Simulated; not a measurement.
# Bulk modulus of some elemental metals

Method: PBE0 (plane waves, PAW). References are measured values corrected to a static lattice. The table is a random draw of 14 from 21 solids with such references.

Values in GPa.

```json
[
 {"solid": "fcc Cu", "reference": "144", "PBE0": "130", "error (%)": "-9.7"},
 {"solid": "bcc Nb", "reference": "173", "PBE0": "197", "error (%)": "+13.9"},
 {"solid": "fcc Ag", "reference": "110 (104–111)", "PBE0": "85.7", "error (%)": "-22"},
 {"solid": "bcc Na", "reference": "7.9", "PBE0": "7.55", "error (%)": "-4.4"},
 {"solid": "bcc Mo", "reference": "265 (265–278)", "PBE0": "292", "error (%)": "+10.2"},
 {"solid": "bcc Ta", "reference": "198", "PBE0": "185", "error (%)": "-6.6"},
 {"solid": "fcc Au", "reference": "182", "PBE0": "148", "error (%)": "-18.7"},
 {"solid": "bcc V", "reference": "161", "PBE0": "211", "error (%)": "+31"},
 {"solid": "bcc Fe", "reference": "174", "PBE0": "170", "error (%)": "-2.3"},
 {"solid": "bcc W", "reference": "312 (300–328)", "PBE0": "336", "error (%)": "+7.7"},
 {"solid": "fcc Pt", "reference": "289", "PBE0": "270", "error (%)": "-6.6"},
 {"solid": "bcc Ba", "reference": "9.34 (9.34–10.6)", "PBE0": "8.45", "error (%)": "-9.5"},
 {"solid": "bcc Cs", "reference": "2.11 (2.11–2.35)", "PBE0": "1.94", "error (%)": "-8.1"},
 {"solid": "fcc Pd", "reference": "195 (187–198)", "PBE0": "176", "error (%)": "-9.7"}
]
```

Over these 14 solids the mean error is -2.5 %, the mean absolute error 11.5 % (median 9.6 %), and the worst case bcc V at +31 %; the value is too low in 10 of 14 cases. Over all 21 the mean error is -2.3 % and the mean absolute error 10.2 % (median 8.6 %).

Spin–orbit coupling is left out, also for the solids with elements from indium on (bcc Ta, fcc Au, bcc W, fcc Pt, bcc Ba, bcc Cs); its size isn't shown.

Brackets give the range of our sources, which can hold other temperatures.

Differences are worked out from the printed values.

Each level is taken at its own relaxed cell. The program's density-functional and Hartree–Fock values are scalar-relativistic unless marked +SOC, with PAW data made under PBE.

The program's runs of these crystals have no spin polarisation, but for bcc Fe. A magnetic state wasn't tried for bcc V, fcc Pt, fcc Pd with meta-GGA or hybrid levels, which favour moments.

Density-functional runs with spin start from parallel moments for bcc Fe.

Not in this set, of the elemental metals with a reference value in our tables and a result at some level: 14 for no value at PBE0 (not run, a failed fit, an unstable or unbound cell, or a value held back for tests); 6 for sources at odds; 3 for a reference at room or unstated temperature. These can be a level's worst cases. Values held back for tests aren't counted. Layered and molecular crystals are counted apart. The metals Ce to Yb are counted apart.

References as tabulated in Levämäki et al. (2014), arXiv:1402.3671; Mejia-Rodriguez and Trickey (2018), arXiv:1807.09216; doi:10.1021/acs.jctc.3c00612.

The program is a quantum-chemistry and plane-wave code.
